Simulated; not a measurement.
# CHAlN (doublet): one geometry, many settings at a displaced geometry (v2)

What do other methods and options give for CHAlN (doublet) at this geometry, and how long do they take?

Program: an electronic-structure code, Gaussian basis. Level of theory: the settings change from run to run. These are calculated values, not measurements.

17 further runs of the same task are left out: 4 that didn't finish, 13 set aside as unsound or not needed.

## (1) What is computed

The geometry is a PBE0/def2-TZVP stationary point (not a proven minimum) with its atoms shifted at random (size 0.100 Å).

4 atoms, charge 0, spin multiplicity 2.

Atoms are counted from 1 here; the program's logs count them from 0.

Bond lengths: Al1–C2 2.157 Å, Al1–N3 2.016 Å, C2–N3 1.249 Å, C2–H4 1.053 Å. Angles: C2–Al1–N3 34.6°, Al1–C2–N3 66.5°, Al1–C2–H4 157.1°, N3–C2–H4 130.8°, Al1–N3–C2 78.9°.

As a file:

```xyz
4
charge 0, multiplicity 2
Al    0.0597    0.1111    1.0031
C    -0.1052    0.4996   -1.1121
N    -0.0286   -0.7151   -0.8332
H     0.0545    1.0088   -2.0204
```

## (2) CASCI(9,5)/STO-3G

in.yaml reads:

```yaml
crystal:
  periodic: [false, false, false]
  atoms:
    - {symbol: Al, position_ang: [0.059651, 0.111119, 1.003085]}
    - {symbol: C, position_ang: [-0.105223, 0.499640, -1.112136]}
    - {symbol: N, position_ang: [-0.028602, -0.715086, -0.833233]}
    - {symbol: H, position_ang: [0.054506, 1.008788, -2.020350]}
basis:
  gaussian: {orbitals: STO-3G, point_charges: [{charge: -1.00, position_ang: [3.726, -0.001, 0.140]}]}
magnetization: {spin_polarized: false, initial_magnetization: 1}
correlation: {active_space: {window: {electrons: 9, orbitals: 5}, fixed_orbitals: true, states: [{multiplicity: 2, weights: [1, 1]}], root: 1}}
scf: {lower_state_search: off}
```

The run is started by

```sh
$ dft run in.yaml --threads 1 --pin off --events-out ev --progress --plain --max-ram 2393MiB
```

Standard output:

```text
Functional definition: HF
  name "HF"
  cite "Fock, Z. Phys. 61, 126 (1930) doi:10.1007/BF01340294"
  parent pbe
  exchange = exact_x
  correlation = 0
these checks for a lower state are left out or cut short: stability, starts, cluster_reference, orbital_swaps, neighbouring_geometries, increment
351 factors; integrals over basis functions are off by at most 3.4e-8 eV
mean field evaluation 1: about -8995.0247 eV, gradient 2.4e1 eV
mean field evaluation 2: about -8995.0771 eV, gradient 2.4e1 eV
mean field evaluation 4: about -8997.1669 eV, gradient 1.7e0 eV
mean field evaluation 8: about -8997.2273 eV, gradient 1.5e-1 eV
mean field -8997.22704352 eV, -330.6419953098 hartree, gradient 2.7e-6 eV, S^2 0.750000; 0 other end points of the search recorded, 0 dependent functions left out
reference -8997.22704352 eV, -330.6419953098 hartree; 14, 13 occupied and 6, 7 virtual orbitals, 351 factors
state -8997.22704352 eV, -330.6419953098 hartree
state -8992.32652534 eV, -330.4619045884 hartree
Total energy: -8992.32652534 eV, -330.4619045884 hartree
Checks for a lower state left out: stability, starts, cluster_reference, orbital_swaps, neighbouring_geometries, increment
```

Wall time 0.09 s (1 thread of Arm Neoverse V2, shared host).

From the report: 5 determinants; active occupations (of the averaged states) 2.00, 2.00, 2.00, 1.50, 1.50.

## (3) CASSCF(3,5)/STO-3G

in.yaml reads:

```yaml
crystal:
  periodic: [false, false, false]
  atoms:
    - {symbol: Al, position_ang: [0.059651, 0.111119, 1.003085]}
    - {symbol: C, position_ang: [-0.105223, 0.499640, -1.112136]}
    - {symbol: N, position_ang: [-0.028602, -0.715086, -0.833233]}
    - {symbol: H, position_ang: [0.054506, 1.008788, -2.020350]}
basis:
  gaussian: {orbitals: STO-3G}
magnetization: {spin_polarized: false, initial_magnetization: 1}
correlation: {active_space: {window: {electrons: 3, orbitals: 5}, states: [{multiplicity: 2, weights: [0.5, 0.5, 0.5, 1]}, {multiplicity: 4, weights: [1]}], root: 3}}
scf: {lower_state_search: full}
```

Same command.

Standard output (excerpt; [...] marks lines left out):

```text
Functional definition: HF
  name "HF"
  cite "Fock, Z. Phys. 61, 126 (1930) doi:10.1007/BF01340294"
  parent pbe
[...]
351 factors; integrals over basis functions are off by at most 3.4e-8 eV
[...]
mean field -8996.92802965 eV, -330.6310067527 hartree, gradient 2.5e-6 eV, S^2 0.750000; 6 other end points of the search recorded, 0 dependent functions left out
reference -8996.92802965 eV, -330.6310067527 hartree; 14, 13 occupied and 6, 7 virtual orbitals, 351 factors
state -8997.43312336 eV, -330.6495686044 hartree
state -8994.37555619 eV, -330.5372050831 hartree
state -8993.84631579 eV, -330.5177558574 hartree
state -8992.59151494 eV, -330.4716427767 hartree
state -8993.23905961 eV, -330.4954396043 hartree
Total energy: -8992.59151494 eV, -330.4716427767 hartree
```

It took 0.57 s on 1 thread of Arm Neoverse V2, shared host.

From the report: 50 determinants; active occupations (of the averaged states) 1.27, 0.94, 0.58, 0.15, 0.06.

## (4) HF/STO-3G

Changes to in.yaml since step 3:

```diff
@@ -10,3 +10,3 @@
 magnetization: {spin_polarized: false, initial_magnetization: 1}
-correlation: {active_space: {window: {electrons: 3, orbitals: 5}, states: [{multiplicity: 2, weights: [0.5, 0.5, 0.5, 1]}, {multiplicity: 4, weights: [1]}], root: 3}}
-scf: {lower_state_search: full}
+hamiltonian: {xc: hf}
+output: {orbitals: {seedname: orbitals}}
```

The command is unchanged.

Standard output:

```text
Functional definition: HF
  name "HF"
  cite "Fock, Z. Phys. 61, 126 (1930) doi:10.1007/BF01340294"
  parent pbe
  exchange = exact_x
  correlation = 0
243 factors; integrals over basis functions are off by at most 6.2e-5 eV
mean field evaluation 1: about -8994.6593 eV, gradient 2.4e1 eV
mean field evaluation 2: about -8994.7113 eV, gradient 2.4e1 eV
mean field evaluation 4: about -8996.8677 eV, gradient 1.7e0 eV
mean field evaluation 8: about -8996.9281 eV, gradient 1.5e-1 eV
mean field -8996.92791238 eV, -330.6310024433 hartree, gradient 7.1e-5 eV, S^2 0.750000; 0 other end points of the search recorded, 0 dependent functions left out
reference -8996.92791238 eV, -330.6310024433 hartree; 14, 13 occupied and 6, 7 virtual orbitals, 243 factors
Total energy: -8996.92791238 eV, -330.6310024433 hartree
```

It took 0.09 s on 1 thread of Arm Neoverse V2, shared host.

## (5) NEVPT2(1,5)/6-31G

Changes to in.yaml since step 4:

```diff
@@ -8,5 +8,4 @@
 basis:
-  gaussian: {orbitals: STO-3G}
+  gaussian: {orbitals: 6-31G}
 magnetization: {spin_polarized: false, initial_magnetization: 1}
-hamiltonian: {xc: hf}
-output: {orbitals: {seedname: orbitals}}
+correlation: {method: sc_nevpt2, electrons: valence, active_space: {window: {electrons: 1, orbitals: 5}, states: [{multiplicity: 2, weights: [1, 1, 1, 1]}], root: 1}}
```

The command is unchanged.

Standard output (excerpt; [...] marks lines left out):

```text
Functional definition: HF
  name "HF"
  cite "Fock, Z. Phys. 61, 126 (1930) doi:10.1007/BF01340294"
  parent pbe
[...]
747 factors; integrals over basis functions are off by at most 1.2e-7 eV
[...]
mean field -9106.90096348 eV, -334.6724375286 hartree, gradient 1.8e-6 eV, S^2 0.750000; 2 other end points of the search recorded, 0 dependent functions left out
reference -9106.90096348 eV, -334.6724375286 hartree; 14, 13 occupied and 19, 20 virtual orbitals, 747 factors
state -9106.63676150 eV, -334.6627282851 hartree
state -9103.61473506 eV, -334.5516708616 hartree
state -9102.70401395 eV, -334.5182024784 hartree
state -9101.49323884 eV, -334.4737073136 hartree
state -9106.63676150 eV, -334.6627282851 hartree; corrected -9113.26913021 eV, -334.9064633394 hartree
state -9103.61473506 eV, -334.5516708616 hartree; corrected -9110.28020682 eV, -334.7966224308 hartree
state -9102.70401395 eV, -334.5182024784 hartree; corrected -9109.77922037 eV, -334.7782115183 hartree
state -9101.49323884 eV, -334.4737073136 hartree; corrected -9108.64553330 eV, -334.7365492869 hartree
WARN: 1 active orbitals are nearly empty or full. The corrections depend on them more than the energy does, and are more stable in an active space without them
Total energy: -9110.28020682 eV, -334.7966224308 hartree
```

It took 0.84 s on 1 thread of Arm Neoverse V2, shared host.

From the report: 5 determinants; active occupations (of the averaged states) 0.25, 0.25, 0.25, 0.25, 0.00. The report marks this result as in doubt.

## (6) CASCI(7,6)/6-31G

Changes to in.yaml since step 5:

```diff
@@ -10,2 +10,3 @@
 magnetization: {spin_polarized: false, initial_magnetization: 1}
-correlation: {method: sc_nevpt2, electrons: valence, active_space: {window: {electrons: 1, orbitals: 5}, states: [{multiplicity: 2, weights: [1, 1, 1, 1]}], root: 1}}
+hamiltonian: {pseudopotentials: {relativity: none}}
+correlation: {active_space: {window: {electrons: 7, orbitals: 6}, fixed_orbitals: true}}
```

Same command.

Standard output:

```text
Functional definition: HF
  name "HF"
  cite "Fock, Z. Phys. 61, 126 (1930) doi:10.1007/BF01340294"
  parent pbe
  exchange = exact_x
  correlation = 0
429 factors; integrals over basis functions are off by at most 2.4e-4 eV
mean field evaluation 1: about -9104.8912 eV, gradient 2.6e1 eV
mean field evaluation 2: about -9104.8989 eV, gradient 2.6e1 eV
mean field evaluation 4: about -9106.8267 eV, gradient 2.4e0 eV
mean field evaluation 8: about -9106.8984 eV, gradient 2.4e-1 eV
mean field evaluation 16: about -9104.4992 eV, gradient 8.4e0 eV
mean field -9106.90070350 eV, -334.6724279746 hartree, gradient 1.7e-6 eV, S^2 0.750000; 2 other end points of the search recorded, 0 dependent functions left out
reference -9106.90070350 eV, -334.6724279746 hartree; 14, 13 occupied and 19, 20 virtual orbitals, 429 factors
state -9107.22269727 eV, -334.6842610273 hartree
Total energy: -9107.22269727 eV, -334.6842610273 hartree
```

It took 0.27 s on 1 thread of Arm Neoverse V2, shared host.

From the report: 300 determinants; active occupations 2.00, 1.99, 1.96, 1.00, 0.03, 0.02.

## (7) BCCD on UHF/cc-pVDZ

in.yaml reads:

```yaml
crystal:
  periodic: [false, false, false]
  atoms:
    - {symbol: Al, position_ang: [0.059651, 0.111119, 1.003085]}
    - {symbol: C, position_ang: [-0.105223, 0.499640, -1.112136]}
    - {symbol: N, position_ang: [-0.028602, -0.715086, -0.833233]}
    - {symbol: H, position_ang: [0.054506, 1.008788, -2.020350]}
basis:
  gaussian: {orbitals: cc-pVDZ}
magnetization: {spin_polarized: true, initial_magnetization: 1}
correlation: {method: bccd, electrons: outside_noble_gas}
accuracy: high
scf: {omitted_lower_state_checks: [cluster_reference]}
```

The command is unchanged.

Standard output (excerpt; [...] marks lines left out):

```text
Functional definition: HF
  name "HF"
  cite "Fock, Z. Phys. 61, 126 (1930) doi:10.1007/BF01340294"
  parent pbe
[...]
1116 factors; integrals over basis functions are off by at most 3.0e-9 eV
[...]
mean field -9109.29852250 eV, -334.7605461977 hartree, gradient 3.5e-8 eV, S^2 0.785638; 8 other end points of the search recorded, 0 dependent functions left out
7 core orbitals not correlated: weight in the atoms' cores, before any rotation towards them, 1.000 or more for the frozen orbitals, at most 0.000 for the correlated occupied ones
reference -9109.29852250 eV, -334.7605461977 hartree; 7, 6 occupied and 37, 38 virtual orbitals, 1116 factors
second order -8.76210942 eV of doubles, -0.00000000 eV of singles
cycle   1  -8.98812549 eV  change   -2.3e-1 eV  update   1.0e-1
[...]
cycle  33  -9.45132629 eV  change  -2.0e-10 eV  update  8.1e-10
Total energy: -9118.74984879 eV, -335.1078760324 hartree
Checks for a lower state left out: cluster_reference
```

Wall time 6 s (1 thread of Arm Neoverse V2, shared host).

From the report: ⟨S²⟩ of the determinant 0.786 (pure doublet: 0.75); correlation -9.4513 eV; largest double amplitude 0.10.

## (8) BCCD on ROHF/def2-SVP

in.yaml reads:

```yaml
crystal:
  periodic: [false, false, false]
  atoms:
    - {symbol: Al, position_ang: [0.059651, 0.111119, 1.003085]}
    - {symbol: C, position_ang: [-0.105223, 0.499640, -1.112136]}
    - {symbol: N, position_ang: [-0.028602, -0.715086, -0.833233]}
    - {symbol: H, position_ang: [0.054506, 1.008788, -2.020350]}
basis:
  gaussian: {orbitals: def2-SVP}
magnetization: {spin_polarized: false, initial_magnetization: 1}
correlation: {method: bccd, electrons: valence, diis_vectors: 4}
output: {forces: true}
```

Launched as before.

Standard output (excerpt; [...] marks lines left out):

```text
Functional definition: HF
  name "HF"
  cite "Fock, Z. Phys. 61, 126 (1930) doi:10.1007/BF01340294"
  parent pbe
[...]
497 factors; integrals over basis functions are off by at most 1.1e-3 eV
[...]
mean field -9104.72409949 eV, -334.5924392525 hartree, gradient 2.3e-6 eV, S^2 0.750000; 2 other end points of the search recorded, 0 dependent functions left out
[...]
7 core orbitals not correlated: weight in the atoms' cores, before any rotation towards them, 1.000 or more for the frozen orbitals, at most 0.000 for the correlated occupied ones
reference -9104.72409949 eV, -334.5924392525 hartree; 7, 6 occupied and 37, 38 virtual orbitals, 497 factors
second order -8.97655116 eV of doubles, -0.09468606 eV of singles
cycle   1  -9.12063618 eV  change   -4.7e-2 eV  update   1.0e-1
[...]
cycle  20  -9.56490868 eV  change   -2.4e-7 eV  update   5.0e-7
[...]
Total energy: -9114.28900817 eV, -334.9439431632 hartree
Atom 0 at     0.059651     0.111119     1.003085 Å, force    -0.116149    -0.068785     0.059732 eV/Å
Atom 1 at    -0.105223     0.499640    -1.112136 Å, force     0.361643    -2.293917     1.643848 eV/Å
Atom 2 at    -0.028602    -0.715086    -0.833233 Å, force    -0.200539     1.205817    -0.017805 eV/Å
Atom 3 at     0.054506     1.008788    -2.020350 Å, force    -0.044955     1.156884    -1.685774 eV/Å
Dipole moment:     0.020711     0.226721    -0.190840 e Å
```

It took 5.5 s on 1 thread of Arm Neoverse V2, shared host.

From the report: correlation -9.5649 eV; largest double amplitude 0.11.

## (9) MP2 on UHF/cc-pVDZ

Changes to in.yaml since step 8:

```diff
@@ -8,5 +8,5 @@
 basis:
-  gaussian: {orbitals: def2-SVP}
-magnetization: {spin_polarized: false, initial_magnetization: 1}
-correlation: {method: bccd, electrons: valence, diis_vectors: 4}
+  gaussian: {orbitals: cc-pVDZ}
+magnetization: {spin_polarized: true, initial_magnetization: 1}
+correlation: {method: mp2, electrons: outside_noble_gas}
 output: {forces: true}
```

Same command.

Standard output (excerpt; [...] marks lines left out):

```text
Functional definition: HF
  name "HF"
  cite "Fock, Z. Phys. 61, 126 (1930) doi:10.1007/BF01340294"
  parent pbe
[...]
493 factors; integrals over basis functions are off by at most 1.2e-3 eV
[...]
mean field -9109.29846347 eV, -334.7605440282 hartree, gradient 2.3e-6 eV, S^2 0.785636; 8 other end points of the search recorded, 0 dependent functions left out
7 core orbitals not correlated: weight in the atoms' cores, before any rotation towards them, 1.000 or more for the frozen orbitals, at most 0.000 for the correlated occupied ones
reference -9109.29846347 eV, -334.7605440282 hartree; 7, 6 occupied and 37, 38 virtual orbitals, 493 factors
second order -8.76208646 eV of doubles, -0.00000000 eV of singles
[...]
Total energy: -9118.06054993 eV, -335.0825447666 hartree
Atom 0 at     0.059651     0.111119     1.003085 Å, force    -0.103227    -0.279491     0.509598 eV/Å
Atom 1 at    -0.105223     0.499640    -1.112136 Å, force     0.542369    -2.694480     0.793082 eV/Å
Atom 2 at    -0.028602    -0.715086    -0.833233 Å, force    -0.282741     1.504324     0.374234 eV/Å
Atom 3 at     0.054506     1.008788    -2.020350 Å, force    -0.156402     1.469647    -1.676915 eV/Å
Dipole moment:     0.007711     0.248377    -0.191530 e Å
```

Wall time 1.2 s (1 thread of Arm Neoverse V2, shared host).

From the report: ⟨S²⟩ of the determinant 0.786 (pure doublet: 0.75).

## (10) CCSD(T)/cc-pVDZ

Changes to in.yaml since step 9:

```diff
@@ -9,4 +9,5 @@
   gaussian: {orbitals: cc-pVDZ}
-magnetization: {spin_polarized: true, initial_magnetization: 1}
-correlation: {method: mp2, electrons: outside_noble_gas}
+magnetization: {spin_polarized: false, initial_magnetization: 1}
+hamiltonian: {xc: {name: PBE0}}
+correlation: {method: ccsd_t, electrons: all}
 output: {forces: true}
```

Same command.

Standard output (excerpt; [...] marks lines left out):

```text
Functional definition: PBE0
  name "PBE0"
  cite "Adamo & Barone, J. Chem. Phys. 110, 6158 (1999) doi:10.1063/1.478522"
  cite "Perdew, Burke & Ernzerhof, Phys. Rev. Lett. 77, 3865 (1996) doi:10.1103/PhysRevLett.77.3865"
  parent pbe
[...]
493 factors; integrals over basis functions are off by at most 1.2e-3 eV
[...]
mean field -9131.89097818 eV, -335.5908036299 hartree, gradient 4.6e-6 eV, S^2 0.750000; 1 other end points of the search recorded, 0 dependent functions left out
[...]
reference -9108.80831187 eV, -334.7425312892 hartree; 14, 13 occupied and 37, 38 virtual orbitals, 493 factors
second order -9.72982396 eV of doubles, -0.33607764 eV of singles
cycle   1  -9.68499767 eV  change    3.8e-1 eV  update   1.0e-1
[...]
cycle  15  -10.18542227 eV  change    8.0e-7 eV  update   8.9e-7
perturbative correction -0.46753491 eV, -0.0171815910 hartree
[...]
Total energy: -9119.46126905 eV, -335.1340202446 hartree
Atom 0 at     0.059651     0.111119     1.003085 Å, force    -0.086898     0.093779     0.638326 eV/Å
Atom 1 at    -0.105223     0.499640    -1.112136 Å, force     0.258873    -1.145456     1.371601 eV/Å
Atom 2 at    -0.028602    -0.715086    -0.833233 Å, force    -0.145198    -0.157123    -0.190296 eV/Å
Atom 3 at     0.054506     1.008788    -2.020350 Å, force    -0.026777     1.208800    -1.819631 eV/Å
Dipole moment:     0.018035     0.213187    -0.226522 e Å
```

It took 26 s on 1 thread of Arm Neoverse V2, shared host.

From the report: correlation -10.6530 eV; T1 0.010; largest double amplitude 0.10. The orbitals are Kohn-Sham ones, so correlation energy and T1 don't compare with those on Hartree-Fock orbitals.

## (11) All runs side by side

Where basis and cores are those of an earlier UCCSDT(Q)/cc-pVDZ run (-9119.2566 eV), and the state is the same kind, the miss against it is given. † marks a result that the program doubts.

| level | correlated | functions | energy (eV) | from UCCSDT(Q) (meV) | time |
| --- | --- | --- | --- | --- | --- |
| CASCI(9,5)/STO-3G (excited root 1 of an average, beside a point charge) |  | 20 | -8992.3265 |  | 0.09 s |
| CASSCF(3,5)/STO-3G (excited root 3 of an average) |  | 20 | -8992.5915 |  | 0.57 s |
| HF/STO-3G |  | 20 | -8996.9279 |  | 0.09 s |
| NEVPT2(1,5)/6-31G (excited root 1 of an average) † | valence | 33 | -9110.2802 |  | 0.84 s |
| CASCI(7,6)/6-31G |  | 33 | -9107.2227 |  | 0.27 s |
| BCCD on UHF/cc-pVDZ | outside noble gas | 51 | -9118.7498 | 506.7 | 6 s |
| BCCD on ROHF/def2-SVP | valence | 51 | -9114.2890 |  | 5.5 s |
| MP2 on UHF/cc-pVDZ | outside noble gas | 51 | -9118.0605 | 1196.0 | 1.2 s |
| CCSD(T)/cc-pVDZ (on PBE0 orbitals) | all | 51 | -9119.4613 |  | 26 s |

## (12) Results

| quantity | value |
| --- | --- |
| runs | 9 |
| quickest | CASCI(9,5)/STO-3G (excited root 1 of an average, beside a point charge), 0.09 s |
| slowest | CCSD(T)/cc-pVDZ (on PBE0 orbitals), 26 s |

What this shows: Total energies in different bases, with other cores or another treatment of relativity can't be set against each other. CCSD(T)/cc-pVDZ (on PBE0 orbitals) took 289 times as long as CASCI(9,5)/STO-3G (excited root 1 of an average, beside a point charge); the jobs differ in more than the method. Among the correlated runs with a miss given, it spans +507 to +1196 meV.
